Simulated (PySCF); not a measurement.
**C₂H₃Cl: core binding energies at several levels of theory**

How much do the core binding energies of C₂H₃Cl (`C=CCl`) depend on the level of theory, and what does each level cost?

Programs: PySCF 2.14.0, with density-fitted response routines of our own. Each step states its level of theory. These are calculated values for one molecule in the gas phase, unless marked as measured. Atoms are numbered from 0 throughout.

**Experimental background.**

Wang, Chong, Molecules 2025, 30, 2887 (The role of exchange energy in modeling core-electron binding energies of strongly polar bonds) reports, for the gas: C1s binding energy of C0 290.93 eV; C1s binding energy of C1 292.29 eV.

The results are compared with them further down.

## Step 1: The starting structure

6 atoms, charge 0, multiplicity 1; geometry from: GFN2-xTB. The atoms were then displaced at random by about 0.01 Å, so the start is not that level's minimum.

Bonds of the start (Å): C0–C1 1.29, C1–Cl2 1.71, C0–H3 1.09, C0–H4 1.07, C1–H5 1.09.

## Step 2: Geometry optimisation at PBE0-D3(BJ)/def2-SVP

The job: settings as JSON, then the geometry in Å.

```
{"job": {"xc": "PBE0", "basis": "def2-SVP", "d3": "d3bj", "grid": 1, "shake": 0.01, "kind": "geom"}, "charge": 0, "multiplicity": 1}
C     -0.592190     0.010860    -0.400720
C      0.474030     0.125950     0.323600
Cl     1.387880    -1.240600     0.791140
H     -1.130320     0.921100    -0.681750
H     -0.994810    -0.915450    -0.762090
H      0.879570     1.068120     0.685160
```

Run with:

```bash
OMP_NUM_THREADS=1 python probes_run.py task.json out
```

The driver reads the jobs from task.json and runs them one after another.

The log of the run:

```text
step   0  E = -537.73606687  max force = 0.038019
step   1  E = -537.73852713  max force = 0.003574
step   2  E = -537.73851114  max force = 0.002300
step   3  E = -537.73856272  max force = 0.000586
step   4  E = -537.73856368  max force = 0.000214
optimisation converged
```

Run time: 4.3 s. Hardware: 1 thread of Intel Xeon Platinum 8488C, shared host; peak memory 0.29 GiB.

Along the way:

| step | energy from step 0 (eV) | largest force component (eV/Å) |
| --- | --- | --- |
| 0 | 0.0000 | 1.9550 |
| 1 | -0.0669 | 0.1838 |
| 2 | -0.0665 | 0.1183 |
| 3 | -0.0679 | 0.0301 |
| 4 | -0.0679 | 0.0110 |

Distances of close pairs at the start and the end, largest changes first:

| bond | before (Å) | after (Å) | change (Å) |
| --- | --- | --- | --- |
| C0–C1 | 1.294 | 1.329 | +0.035 |
| C0–H4 | 1.073 | 1.092 | +0.020 |
| C1–Cl2 | 1.709 | 1.726 | +0.017 |
| C1–H5 | 1.088 | 1.093 | +0.005 |
| C0–H3 | 1.094 | 1.092 | -0.002 |

The end geometry stands in the next job.

| at the end point | value |
| --- | --- |
| point group (found at 0.08 Å tolerance) | Cs |
| rotational constants (GHz, main isotopes) | 57.633, 5.998, 5.433 |
| dipole moment (D) | 1.32 |

## Step 3: Core-electron binding energies: SCAN, X2C

The job: settings as JSON, then the geometry in Å.

```
{"job": {"kind": "xps"}, "charge": 0, "multiplicity": 1}
C     -0.203613    -0.253276    -0.367457
C      0.891349    -0.151420     0.379000
Cl     1.840214    -1.505488     0.874287
H     -0.750371     0.651712    -0.641040
H     -0.577445    -1.217353    -0.719281
H      1.283924     0.801940     0.741919
```

Method: delta-SCF UKS SCAN, pcX-2 on the ionised atom, pcseg-1 elsewhere, spin-free X2C.

The log of the run:

```text
ground state, core basis on atom 0 (C), 92 functions
  cycle   1  E = -539.44121028  |g| = 3.13e-01
  cycle   2  E = -539.41860423  |g| = 4.21e-01
  cycle   3  E = -539.46151308  |g| = 1.22e-01
  cycle   4  E = -539.46585330  |g| = 2.23e-02
  cycle   5  E = -539.46595188  |g| = 1.15e-02
  cycle   6  E = -539.46599120  |g| = 2.06e-03
  cycle   7  E = -539.46599065  |g| = 6.19e-04
  cycle   8  E = -539.46599175  |g| = 5.69e-05
  E(ground) = -539.47134824 Eh
hole in C 1s of atom 0
  cycle   1  E = -528.20539640  |g| = 1.50e+00
  cycle   2  E = -527.16936170  |g| = 1.96e+00
  cycle   3  E = -528.63446492  |g| = 4.82e-01
  cycle   4  E = -528.68929627  |g| = 3.80e-01
  cycle   5  E = -528.77330257  |g| = 1.04e-01
  cycle   6  E = -528.77771087  |g| = 3.34e-02
  cycle   7  E = -528.77840545  |g| = 6.68e-03
  cycle   8  E = -528.77846277  |g| = 3.01e-03
  cycle   9  E = -528.77848514  |g| = 1.67e-03
  cycle  10  E = -528.77849194  |g| = 5.96e-04
  cycle  11  E = -528.77849077  |g| = 1.65e-04
  E(ion) = -528.78267082 Eh   <S^2> = 0.7905   hole on atom = 1.000   binding energy = 290.854 eV
ground state, core basis on atom 1 (C), 92 functions
  cycle   1  E = -539.46778162  |g| = 6.08e-02
  cycle   2  E = -539.46729955  |g| = 4.87e-02
  cycle   3  E = -539.46744394  |g| = 4.29e-02
  cycle   4  E = -539.46795372  |g| = 5.59e-03
  cycle   5  E = -539.46796136  |g| = 1.27e-03
  cycle   6  E = -539.46796182  |g| = 1.88e-04
  E(ground) = -539.47324394 Eh
hole in C 1s of atom 1
  cycle   1  E = -528.15391405  |g| = 1.51e+00
  cycle   2  E = -527.11644225  |g| = 2.05e+00
  cycle   3  E = -528.61267290  |g| = 5.01e-01
  cycle   4  E = -528.69711493  |g| = 2.41e-01
  cycle   5  E = -528.72092361  |g| = 9.95e-02
  cycle   6  E = -528.72710851  |g| = 2.45e-02
  cycle   7  E = -528.72757779  |g| = 7.26e-03
  cycle   8  E = -528.72767658  |g| = 4.30e-03
  cycle   9  E = -528.72773530  |g| = 3.26e-03
  cycle  10  E = -528.72777197  |g| = 2.05e-03
  cycle  11  E = -528.72778637  |g| = 8.05e-04
  cycle  12  E = -528.72779037  |g| = 2.86e-04
  E(ion) = -528.72915090 Eh   <S^2> = 0.8267   hole on atom = 1.000   binding energy = 292.362 eV
ground state, core basis on atom 2 (Cl), 103 functions
  cycle   1  E = -539.64937611  |g| = 4.86e-01
  cycle   2  E = -539.64934897  |g| = 5.41e-02
  cycle   3  E = -539.64835825  |g| = 7.29e-02
  cycle   4  E = -539.64956006  |g| = 2.33e-02
  cycle   5  E = -539.64970982  |g| = 2.93e-03
  cycle   6  E = -539.64971192  |g| = 6.09e-04
  cycle   7  E = -539.64971139  |g| = 1.36e-04
  E(ground) = -539.64127270 Eh
hole in Cl 1s of atom 2
  cycle   1  E = -434.43991388  |g| = 5.47e+00
  cycle   2  E = -434.75728328  |g| = 2.23e+00
  cycle   3  E = -435.00098329  |g| = 1.10e+00
  cycle   4  E = -435.52899562  |g| = 4.86e-01
  cycle   5  E = -435.64509157  |g| = 2.35e-01
  cycle   6  E = -435.67158054  |g| = 7.19e-02
  cycle   7  E = -435.67403185  |g| = 1.82e-02
  cycle   8  E = -435.67418083  |g| = 3.03e-03
  cycle   9  E = -435.67418497  |g| = 1.06e-03
  cycle  10  E = -435.67418519  |g| = 3.92e-04
  E(ion) = -435.67364544 Eh   <S^2> = 0.7525   hole on atom = 1.000   binding energy = 2829.103 eV
hole in Cl 2p of atom 2
  cycle   1  E = -531.57590846  |g| = 1.70e+00
  cycle   2  E = -531.44765614  |g| = 1.35e+00
  cycle   3  E = -531.85880127  |g| = 5.32e-01
  cycle   4  E = -531.99608405  |g| = 2.55e-01
  cycle   5  E = -532.02816511  |g| = 8.18e-02
  cycle   6  E = -532.03125285  |g| = 2.57e-02
  cycle   7  E = -532.03157388  |g| = 4.94e-03
  cycle   8  E = -532.03158342  |g| = 9.80e-04
  cycle   9  E = -532.03158522  |g| = 4.29e-04
  E(ion) = -532.03070324 Eh   <S^2> = 0.7516   hole on atom = 1.001   binding energy = 207.094 eV
  2p3/2 = 206.495 eV   2p1/2 = 208.149 eV
```

Wall time 6.7 s (1 thread of Intel Xeon Platinum 8488C, shared host); peak memory 0.32 GiB.

The holes in one table. −ε is the ground-state orbital energy:

| hole | stands for | environment | ΔSCF (eV; 2p as the shell's mean) | −ε (eV) | ⟨S²⟩ | measured (eV) |
| --- | --- | --- | --- | --- | --- | --- |
| C1s on C0 | C0 | terminal =CH2 carbon | 290.85 | 274.1 | 0.790 | 290.93 |
| C1s on C1 | C1 | alkene CH | 292.36 | 275.5 | 0.827 | 292.29 |
| Cl1s on Cl2 | Cl2 | chlorine bonded to C | 2829.10 | 2763.8 | 0.752 | – |
| Cl2p on Cl2 | Cl2 | chlorine bonded to C | 207.05 | 193.7 | 0.752 | – |

Measured: gas; Wang, Chong, Molecules 2025, 30, 2887 (The role of exchange energy in modeling core-electron binding energies of strongly polar bonds).

With the spin-orbit splitting: Cl2 2p3/2 206.49, 2p1/2 208.15 eV. The table gives each 2p level as the mean over the whole 2p shell (two parts 2p3/2, one part 2p1/2), which differs a little from the single hole in the log.

## Step 4: X-ray photoelectron lines: r2SCAN, X2C

Settings changed since step 3:

```diff
@@ -1,2 +1,2 @@
-{"job": {"kind": "xps"}, "charge": 0, "multiplicity": 1}
+{"job": {"kind": "xps", "xc": "r2SCAN"}, "charge": 0, "multiplicity": 1}
 C     -0.203613    -0.253276    -0.367457
```

Level: delta-SCF UKS r2SCAN, pcX-2 on the ionised atom, pcseg-1 elsewhere, spin-free X2C.

The log of the run:

```text
ground state, core basis on atom 0 (C), 92 functions
  cycle   1  E = -539.35229567  |g| = 3.07e-01
  cycle   2  E = -539.31850855  |g| = 4.59e-01
  cycle   3  E = -539.37188936  |g| = 1.25e-01
  cycle   4  E = -539.37663850  |g| = 1.70e-02
  cycle   5  E = -539.37668686  |g| = 9.84e-03
  cycle   6  E = -539.37671607  |g| = 1.31e-03
  cycle   7  E = -539.37671748  |g| = 2.89e-04
  E(ground) = -539.37763110 Eh
hole in C 1s of atom 0
  cycle   1  E = -528.12430040  |g| = 1.50e+00
  cycle   2  E = -527.05793135  |g| = 1.97e+00
  cycle   3  E = -528.53904068  |g| = 4.88e-01
  cycle   4  E = -528.59603977  |g| = 3.93e-01
  cycle   5  E = -528.68430465  |g| = 9.87e-02
  cycle   6  E = -528.68836271  |g| = 3.44e-02
  cycle   7  E = -528.68908286  |g| = 5.26e-03
  cycle   8  E = -528.68912068  |g| = 2.16e-03
  cycle   9  E = -528.68913428  |g| = 1.10e-03
  cycle  10  E = -528.68913593  |g| = 2.46e-04
  E(ion) = -528.69002639 Eh   <S^2> = 0.7834   hole on atom = 1.000   binding energy = 290.825 eV
ground state, core basis on atom 1 (C), 92 functions
  cycle   1  E = -539.37847140  |g| = 6.74e-02
  cycle   2  E = -539.37746535  |g| = 6.89e-02
  cycle   3  E = -539.37818673  |g| = 4.44e-02
  cycle   4  E = -539.37871764  |g| = 5.24e-03
  cycle   5  E = -539.37872610  |g| = 7.72e-04
  cycle   6  E = -539.37872633  |g| = 8.42e-05
  E(ground) = -539.37968456 Eh
hole in C 1s of atom 1
  cycle   1  E = -528.07236647  |g| = 1.51e+00
  cycle   2  E = -527.01137380  |g| = 2.06e+00
  cycle   3  E = -528.52197142  |g| = 4.95e-01
  cycle   4  E = -528.60560139  |g| = 2.41e-01
  cycle   5  E = -528.63006291  |g| = 9.93e-02
  cycle   6  E = -528.63631270  |g| = 1.88e-02
  cycle   7  E = -528.63665893  |g| = 6.97e-03
  cycle   8  E = -528.63677321  |g| = 4.01e-03
  cycle   9  E = -528.63685153  |g| = 2.00e-03
  cycle  10  E = -528.63686171  |g| = 5.71e-04
  cycle  11  E = -528.63686183  |g| = 1.27e-04
  E(ion) = -528.63769599 Eh   <S^2> = 0.8172   hole on atom = 1.000   binding energy = 292.304 eV
ground state, core basis on atom 2 (Cl), 103 functions
  cycle   1  E = -539.56078622  |g| = 5.05e-01
  cycle   2  E = -539.56085945  |g| = 4.33e-02
  cycle   3  E = -539.56047711  |g| = 5.02e-02
  cycle   4  E = -539.56096446  |g| = 1.98e-02
  cycle   5  E = -539.56105936  |g| = 4.61e-03
  cycle   6  E = -539.56106533  |g| = 8.51e-04
  cycle   7  E = -539.56106515  |g| = 5.74e-05
  E(ground) = -539.56265642 Eh
hole in Cl 1s of atom 2
  cycle   1  E = -434.37956977  |g| = 5.46e+00
  cycle   2  E = -434.64218658  |g| = 2.23e+00
  cycle   3  E = -434.89075635  |g| = 1.14e+00
  cycle   4  E = -435.45799783  |g| = 5.00e-01
  cycle   5  E = -435.58071210  |g| = 2.47e-01
  cycle   6  E = -435.60913018  |g| = 6.70e-02
  cycle   7  E = -435.61133725  |g| = 1.38e-02
  cycle   8  E = -435.61142717  |g| = 1.33e-03
  cycle   9  E = -435.61142795  |g| = 5.15e-04
  cycle  10  E = -435.61142835  |g| = 7.25e-05
  E(ion) = -435.61168546 Eh   <S^2> = 0.7516   hole on atom = 1.000   binding energy = 2828.650 eV
hole in Cl 2p of atom 2
  cycle   1  E = -531.49449486  |g| = 1.65e+00
  cycle   2  E = -531.33596274  |g| = 1.35e+00
  cycle   3  E = -531.76857885  |g| = 5.46e-01
  cycle   4  E = -531.91664739  |g| = 2.47e-01
  cycle   5  E = -531.94617756  |g| = 8.36e-02
  cycle   6  E = -531.94951074  |g| = 2.22e-02
  cycle   7  E = -531.94975530  |g| = 2.03e-03
  cycle   8  E = -531.94975649  |g| = 8.33e-04
  cycle   9  E = -531.94975714  |g| = 1.97e-04
  E(ion) = -531.95056290 Eh   <S^2> = 0.7526   hole on atom = 1.001   binding energy = 207.136 eV
  2p3/2 = 206.417 eV   2p1/2 = 208.081 eV
```

Wall time 6.6 s (1 thread of Intel Xeon Platinum 8488C, shared host); peak memory 0.32 GiB.

Binding energies by hole, beside the orbital energy of the ground state; the difference holds orbital relaxation and, for a density functional, its self-interaction error:

| hole | stands for | environment | ΔSCF (eV; 2p as the shell's mean) | −ε (eV) | ⟨S²⟩ | measured (eV) |
| --- | --- | --- | --- | --- | --- | --- |
| C1s on C0 | C0 | terminal =CH2 carbon | 290.82 | 273.6 | 0.783 | 290.93 |
| C1s on C1 | C1 | alkene CH | 292.30 | 275.1 | 0.817 | 292.29 |
| Cl1s on Cl2 | Cl2 | chlorine bonded to C | 2828.65 | 2763.2 | 0.752 | – |
| Cl2p on Cl2 | Cl2 | chlorine bonded to C | 206.97 | 193.5 | 0.753 | – |

Measured: gas; Wang, Chong, Molecules 2025, 30, 2887 (The role of exchange energy in modeling core-electron binding energies of strongly polar bonds).

With the spin-orbit splitting: Cl2 2p3/2 206.42, 2p1/2 208.08 eV. The table gives each 2p level as the mean over the whole 2p shell (two parts 2p3/2, one part 2p1/2), which differs a little from the single hole in the log.

## Step 5: X-ray photoelectron lines: B3LYP, X2C

Settings changed since step 4:

```diff
@@ -1,2 +1,2 @@
-{"job": {"kind": "xps", "xc": "r2SCAN"}, "charge": 0, "multiplicity": 1}
+{"job": {"kind": "xps", "xc": "B3LYP"}, "charge": 0, "multiplicity": 1}
 C     -0.203613    -0.253276    -0.367457
```

Level: delta-SCF UKS B3LYP, pcX-2 on the ionised atom, pcseg-1 elsewhere, spin-free X2C.

The log of the run:

```text
ground state, core basis on atom 0 (C), 92 functions
  cycle   1  E = -539.46250504  |g| = 2.94e-01
  cycle   2  E = -539.44361734  |g| = 4.03e-01
  cycle   3  E = -539.48279927  |g| = 8.44e-02
  cycle   4  E = -539.48479847  |g| = 1.48e-02
  cycle   5  E = -539.48485296  |g| = 4.70e-03
  cycle   6  E = -539.48485984  |g| = 1.20e-03
  cycle   7  E = -539.48486033  |g| = 2.44e-04
  E(ground) = -539.48479617 Eh
hole in C 1s of atom 0
  cycle   1  E = -528.22614183  |g| = 1.51e+00
  cycle   2  E = -527.43243550  |g| = 1.87e+00
  cycle   3  E = -528.70690732  |g| = 3.82e-01
  cycle   4  E = -528.75196721  |g| = 2.55e-01
  cycle   5  E = -528.78878619  |g| = 7.09e-02
  cycle   6  E = -528.79100597  |g| = 1.47e-02
  cycle   7  E = -528.79115372  |g| = 2.85e-03
  cycle   8  E = -528.79117038  |g| = 1.30e-03
  cycle   9  E = -528.79117593  |g| = 6.02e-04
  cycle  10  E = -528.79117698  |g| = 1.52e-04
  E(ion) = -528.79111406 Eh   <S^2> = 0.7700   hole on atom = 1.000   binding energy = 290.990 eV
ground state, core basis on atom 1 (C), 92 functions
  cycle   1  E = -539.48602715  |g| = 4.51e-02
  cycle   2  E = -539.48580294  |g| = 3.67e-02
  cycle   3  E = -539.48599889  |g| = 2.37e-02
  cycle   4  E = -539.48613623  |g| = 3.40e-03
  cycle   5  E = -539.48614032  |g| = 3.83e-04
  E(ground) = -539.48608757 Eh
hole in C 1s of atom 1
  cycle   1  E = -528.17612759  |g| = 1.51e+00
  cycle   2  E = -527.28520350  |g| = 2.00e+00
  cycle   3  E = -528.66889687  |g| = 4.01e-01
  cycle   4  E = -528.72598530  |g| = 1.75e-01
  cycle   5  E = -528.73951639  |g| = 4.97e-02
  cycle   6  E = -528.74096492  |g| = 1.09e-02
  cycle   7  E = -528.74107528  |g| = 3.48e-03
  cycle   8  E = -528.74111468  |g| = 1.94e-03
  cycle   9  E = -528.74113299  |g| = 9.13e-04
  cycle  10  E = -528.74113474  |g| = 3.14e-04
  E(ion) = -528.74108052 Eh   <S^2> = 0.7798   hole on atom = 1.000   binding energy = 292.387 eV
ground state, core basis on atom 2 (Cl), 103 functions
  cycle   1  E = -539.66892764  |g| = 2.65e-01
  cycle   2  E = -539.66908179  |g| = 4.38e-02
  cycle   3  E = -539.66910466  |g| = 2.67e-02
  cycle   4  E = -539.66920379  |g| = 7.30e-03
  cycle   5  E = -539.66921695  |g| = 1.34e-03
  cycle   6  E = -539.66921752  |g| = 3.17e-04
  E(ground) = -539.66941096 Eh
hole in Cl 1s of atom 2
  cycle   1  E = -434.55025420  |g| = 5.52e+00
  cycle   2  E = -435.04183513  |g| = 2.14e+00
  cycle   3  E = -435.46541996  |g| = 8.27e-01
  cycle   4  E = -435.70061449  |g| = 3.91e-01
  cycle   5  E = -435.77746880  |g| = 1.48e-01
  cycle   6  E = -435.78742428  |g| = 3.30e-02
  cycle   7  E = -435.78795846  |g| = 7.26e-03
  cycle   8  E = -435.78798330  |g| = 5.61e-04
  cycle   9  E = -435.78798317  |g| = 2.39e-04
  E(ion) = -435.78820979 Eh   <S^2> = 0.7512   hole on atom = 1.000   binding energy = 2826.751 eV
hole in Cl 2p of atom 2
  cycle   1  E = -531.61578655  |g| = 1.66e+00
  cycle   2  E = -531.63837896  |g| = 1.23e+00
  cycle   3  E = -532.00651145  |g| = 3.33e-01
  cycle   4  E = -532.05193924  |g| = 1.79e-01
  cycle   5  E = -532.06763359  |g| = 4.81e-02
  cycle   6  E = -532.06871457  |g| = 1.08e-02
  cycle   7  E = -532.06877281  |g| = 1.19e-03
  cycle   8  E = -532.06877344  |g| = 4.19e-04
  E(ion) = -532.06898053 Eh   <S^2> = 0.7525   hole on atom = 1.001   binding energy = 206.818 eV
  2p3/2 = 206.113 eV   2p1/2 = 207.769 eV
```

It took 7 s on 1 thread of Intel Xeon Platinum 8488C, shared host; peak memory 0.38 GiB.

The holes in one table. −ε is the ground-state orbital energy:

| hole | stands for | environment | ΔSCF (eV; 2p as the shell's mean) | −ε (eV) | ⟨S²⟩ | measured (eV) |
| --- | --- | --- | --- | --- | --- | --- |
| C1s on C0 | C0 | terminal =CH2 carbon | 290.99 | 277.4 | 0.770 | 290.93 |
| C1s on C1 | C1 | alkene CH | 292.39 | 278.8 | 0.780 | 292.29 |
| Cl1s on Cl2 | Cl2 | chlorine bonded to C | 2826.75 | 2772.3 | 0.751 | – |
| Cl2p on Cl2 | Cl2 | chlorine bonded to C | 206.66 | 196.5 | 0.752 | – |

Measured: gas; Wang, Chong, Molecules 2025, 30, 2887 (The role of exchange energy in modeling core-electron binding energies of strongly polar bonds).

With the spin-orbit splitting: Cl2 2p3/2 206.11, 2p1/2 207.77 eV. The table gives each 2p level as the mean over the whole 2p shell (two parts 2p3/2, one part 2p1/2), which differs a little from the single hole in the log.

## Step 6: Core-electron binding energies: PBE0, X2C

Settings changed since step 5:

```diff
@@ -1,2 +1,2 @@
-{"job": {"kind": "xps", "xc": "B3LYP"}, "charge": 0, "multiplicity": 1}
+{"job": {"kind": "xps", "xc": "PBE0"}, "charge": 0, "multiplicity": 1}
 C     -0.203613    -0.253276    -0.367457
```

With the program's defaults for keys left out, this is: delta-SCF UKS PBE0, pcX-2 on the ionised atom, pcseg-1 elsewhere, spin-free X2C.

The log of the run:

```text
ground state, core basis on atom 0 (C), 92 functions
  cycle   1  E = -539.19256731  |g| = 2.72e-01
  cycle   2  E = -539.18056458  |g| = 3.54e-01
  cycle   3  E = -539.21057145  |g| = 6.87e-02
  cycle   4  E = -539.21188298  |g| = 1.25e-02
  cycle   5  E = -539.21192577  |g| = 2.58e-03
  cycle   6  E = -539.21192785  |g| = 7.87e-04
  cycle   7  E = -539.21192920  |g| = 2.63e-04
  E(ground) = -539.21206144 Eh
hole in C 1s of atom 0
  cycle   1  E = -527.97380107  |g| = 1.51e+00
  cycle   2  E = -527.36031537  |g| = 1.74e+00
  cycle   3  E = -528.46691769  |g| = 3.55e-01
  cycle   4  E = -528.51514747  |g| = 1.94e-01
  cycle   5  E = -528.53681040  |g| = 6.12e-02
  cycle   6  E = -528.53852374  |g| = 1.14e-02
  cycle   7  E = -528.53863588  |g| = 3.33e-03
  cycle   8  E = -528.53866604  |g| = 1.76e-03
  cycle   9  E = -528.53867951  |g| = 7.22e-04
  cycle  10  E = -528.53868017  |g| = 1.77e-04
  E(ion) = -528.53880388 Eh   <S^2> = 0.7785   hole on atom = 1.000   binding energy = 290.434 eV
ground state, core basis on atom 1 (C), 92 functions
  cycle   1  E = -539.21419468  |g| = 6.11e-02
  cycle   2  E = -539.21397638  |g| = 3.73e-02
  cycle   3  E = -539.21405982  |g| = 3.25e-02
  cycle   4  E = -539.21432438  |g| = 1.83e-03
  cycle   5  E = -539.21432500  |g| = 3.75e-04
  E(ground) = -539.21446473 Eh
hole in C 1s of atom 1
  cycle   1  E = -527.92323001  |g| = 1.51e+00
  cycle   2  E = -527.19795509  |g| = 1.87e+00
  cycle   3  E = -528.42095678  |g| = 3.84e-01
  cycle   4  E = -528.47659409  |g| = 1.51e-01
  cycle   5  E = -528.48675910  |g| = 4.13e-02
  cycle   6  E = -528.48778708  |g| = 9.93e-03
  cycle   7  E = -528.48791942  |g| = 4.45e-03
  cycle   8  E = -528.48800469  |g| = 2.50e-03
  cycle   9  E = -528.48804146  |g| = 1.13e-03
  cycle  10  E = -528.48804400  |g| = 3.75e-04
  E(ion) = -528.48815840 Eh   <S^2> = 0.7961   hole on atom = 1.000   binding energy = 291.878 eV
ground state, core basis on atom 2 (Cl), 103 functions
  cycle   1  E = -539.39740774  |g| = 3.25e-01
  cycle   2  E = -539.39750531  |g| = 3.75e-02
  cycle   3  E = -539.39745326  |g| = 3.11e-02
  cycle   4  E = -539.39762383  |g| = 9.36e-03
  cycle   5  E = -539.39764589  |g| = 1.95e-03
  cycle   6  E = -539.39764581  |g| = 3.63e-04
  E(ground) = -539.39783135 Eh
hole in Cl 1s of atom 2
  cycle   1  E = -434.30115126  |g| = 5.51e+00
  cycle   2  E = -434.90515087  |g| = 2.01e+00
  cycle   3  E = -435.31127536  |g| = 7.01e-01
  cycle   4  E = -435.47745978  |g| = 3.32e-01
  cycle   5  E = -435.53330498  |g| = 1.13e-01
  cycle   6  E = -435.53900960  |g| = 2.43e-02
  cycle   7  E = -435.53930201  |g| = 4.90e-03
  cycle   8  E = -435.53931279  |g| = 4.86e-04
  E(ion) = -435.53951869 Eh   <S^2> = 0.7513   hole on atom = 1.000   binding energy = 2826.129 eV
hole in Cl 2p of atom 2
  cycle   1  E = -531.35144353  |g| = 1.65e+00
  cycle   2  E = -531.44470983  |g| = 1.14e+00
  cycle   3  E = -531.75909342  |g| = 2.85e-01
  cycle   4  E = -531.79238841  |g| = 1.52e-01
  cycle   5  E = -531.80362447  |g| = 3.94e-02
  cycle   6  E = -531.80435789  |g| = 8.21e-03
  cycle   7  E = -531.80439100  |g| = 1.08e-03
  cycle   8  E = -531.80439229  |g| = 3.98e-04
  E(ion) = -531.80457794 Eh   <S^2> = 0.7529   hole on atom = 1.001   binding energy = 206.623 eV
  2p3/2 = 205.922 eV   2p1/2 = 207.575 eV
```

It took 6.6 s on 1 thread of Intel Xeon Platinum 8488C, shared host; peak memory 0.38 GiB.

The holes in one table. −ε is the ground-state orbital energy:

| hole | stands for | environment | ΔSCF (eV; 2p as the shell's mean) | −ε (eV) | ⟨S²⟩ | measured (eV) |
| --- | --- | --- | --- | --- | --- | --- |
| C1s on C0 | C0 | terminal =CH2 carbon | 290.43 | 278.8 | 0.778 | 290.93 |
| C1s on C1 | C1 | alkene CH | 291.88 | 280.3 | 0.796 | 292.29 |
| Cl1s on Cl2 | Cl2 | chlorine bonded to C | 2826.13 | 2777.3 | 0.751 | – |
| Cl2p on Cl2 | Cl2 | chlorine bonded to C | 206.47 | 197.7 | 0.753 | – |

Measured: gas; Wang, Chong, Molecules 2025, 30, 2887 (The role of exchange energy in modeling core-electron binding energies of strongly polar bonds).

With the spin-orbit splitting: Cl2 2p3/2 205.92, 2p1/2 207.57 eV. The table gives each 2p level as the mean over the whole 2p shell (two parts 2p3/2, one part 2p1/2), which differs a little from the single hole in the log.

(Continued in part 2 of 4.)
